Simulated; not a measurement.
Task: BaTe (rock salt, Fm-3m) is relaxed with LDA (plane waves, PAW). What lattice parameters of the conventional cell result?

Result: a = 6.866 Å.

Task: Is it a metal or does it have a gap at this level?

Result: A gap of 1.36 eV, indirect.

Measured, for comparison: gap (eV) 3.08 [optical gap; below room temperature; 113 K; as given in M J Lucero, T M Henderson, G E Scuseria, Journal of Physics Condensed Matter (2012), arXiv:1111.4515] against 1.36 (no spin–orbit coupling); a (Å) 7.007 [room temperature; as given in M J Lucero, T M Henderson, G E Scuseria, Journal of Physics Condensed Matter (2012), arXiv:1111.4515] against 6.866. The calculation is for a static lattice.

The LDA relaxation kept the symmetry of its start; of distortions, only those at the zone centre were tested. Spin–orbit coupling is left out wherever it is not named.

Potentials: the later of the program's two PAW sets.
